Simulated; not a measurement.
Results of LC-ωPBE (plane waves, PAW) for fcc Sr.

Run with plane-wave cutoff 460 eV, 10×10×10 k mesh, Fermi–Dirac smearing 0.05 eV, scalar-relativistic PAW data made under PBE.

Computed at the level's own relaxed cell.

Question: Estimate the volume per atom, bulk modulus B0, lattice parameter a and pressure derivative B′ of the bulk modulus that the calculation returns.

Answer: 
* **volume per atom**: 56.14 Å³/atom
* **bulk modulus B0**: 14.4 GPa
* **lattice parameter a**: 6.078 Å
* **pressure derivative B′ of the bulk modulus**: 3.5

Measured, for comparison: equilibrium volume per atom 55.22 Å³/atom, lattice constant a 6.045 Å (low-temperature or extrapolated to 0 K; zero-point anharmonic expansion removed; as tabulated in Csonka et al. (2009), arXiv:0903.4037); bulk modulus 12.5 GPa (corrected for temperature and zero-point phonon effects, our sources range from 12.0 to 12.5; as tabulated in Levämäki et al. (2014), arXiv:1402.3671). Computed (rounded) less measured: equilibrium volume per atom +1.7 %, bulk modulus +15 % (+15 % to +20 % over the range), lattice constant a +0.5 %.

The computed numbers hold no vibrational or temperature effects. They belong to a gapped state: on this k mesh, the run gives fcc Sr a gap of 1.7 eV, though real fcc Sr is a metal.

The program is an electronic-structure code.
